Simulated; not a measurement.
1T (CdI2-type) ZrSe₂ was calculated with r²SCAN0 (PAW).

Settings: plane-wave cutoff 520 eV, 9×9×4 k mesh (along the axes of the cell as run), Fermi–Dirac smearing 0.01 eV, scalar-relativistic PAW data made under PBE.

Cell (measured lattice):

```xyz
3
Lattice="3.7700 0.0000 0.0000 -1.8850 3.2649 0.0000 0.0000 0.0000 6.1280" Properties=species:S:1:pos:R:3 pbc="T T T"
Zr     0.0000     0.0000     0.0000
Se     0.0000     2.1766     1.5688
Se     1.8850     1.0883     4.5592
```

**Question.** Give the computed band gap and smallest direct gap on the k points sampled.

**Answer.** 
- band gap = 1.75 eV
- smallest direct gap on the k points sampled = 2.64 eV

Measured, for comparison: band gap 1.18 eV (temperature not stated, no zero-point or thermal correction, fundamental, indirect, our sources range from 0.90 to 1.20; as tabulated in Rybak et al. (2022), arXiv:2210.12074).

Note: cell and atoms aren't relaxed at this level (largest force component 0.14 eV/Å, pressure 1.1 GPa).

Spin–orbit coupling is not included.

Static lattice: no zero-point or thermal effects.

The program is a first-principles code.
